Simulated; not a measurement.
## Mg: computed property card

Mg:
```
CELL_PARAMETERS angstrom
      3.20969     0.00000     0.00000
     -1.60485     2.77967     0.00000
      0.00000     0.00000     5.14019
ATOMIC_POSITIONS crystal
  Mg 0.33333 0.66667 0.75000
  Mg 0.66667 0.33333 0.25000
```

Space group P6_3/mmc (No. 194), hcp (Mg type); conventional cell a = 3.2097 Å, b = 3.2097 Å, c = 5.1402 Å, α = 90.00°, β = 90.00°, γ = 120.00°.

Method: PBE in a plane-wave PAW code. Structure relaxed to zero pressure with the same functional. Other levels are named where they apply.

**Cell and energy**

| Property | Result |
|---|---|
| Volume per atom | 22.93 Å³ |
| Density | 1.76 g/cm³ |

**Electronic structure**

| Property | Result |
|---|---|
| Electronic character | metallic (no gap) |
| Density of states at the Fermi level | 0.41 states/eV per atom (mean over ±0.08 eV) |

Measured values beside these (the calculation is for a static lattice, so differences also hold thermal and zero-point effects unless the basis says static lattice):

| quantity | measured | PBE | basis and source |
|---|---|---|---|
| V (Å³/atom) | 22.65 | 22.93 | static lattice; 0 K; as given in K. Lejaeghere, V. Van Speybroeck, G. Van Oost et al., Critical reviews in solid state and materials sciences (2013), arXiv:1204.2733 |

The cell was relaxed with PBE under the symmetry of its start. Axis ratios of metals converge slowly with the k-mesh, so a and c are less sure than the volume.

Potentials: the earlier of the program's two PAW sets.
